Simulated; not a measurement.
LiTaO3 (R3c, No. 161), treated with r²SCAN+rVV10 (PAW).

Settings: plane-wave cutoff 560 eV, 8×8×8 k mesh, Fermi–Dirac smearing 0.01 eV, scalar-relativistic PAW data made under PBE.

Cell (relaxed at this level):

```xyz
10
Lattice="2.5575 1.4766 4.5863 -2.5575 1.4766 4.5863 0.0000 -2.9532 4.5863" Properties=species:S:1:pos:R:3 pbc="T T T"
Li     0.0000     0.0000     3.8988
Li     0.0000     0.0000    10.7782
Ta     0.0000     0.0000     0.0002
Ta     0.0000     0.0000     6.8795
O     -0.6504    -1.4286     5.5389
O      1.5624     0.1510     5.5389
O     -0.9119     1.2776     5.5389
O     -1.6456    -0.1990     7.8320
O      0.6504     1.5246     7.8320
O      0.9951    -1.3256     7.8320
```

Problem. Estimate the band gap and smallest direct gap on the k points sampled that the calculation returns.

Solution. 
band gap: 4.38 eV
smallest direct gap on the k points sampled: 4.41 eV

Measured, for comparison: band gap 3.93 eV (temperature not stated, not corrected to a static lattice, experimental column, as cited; as tabulated in Simsek et al. (2012), arXiv:1204.4024).

Spin–orbit coupling is not included.

The computed numbers hold no vibrational or temperature effects.
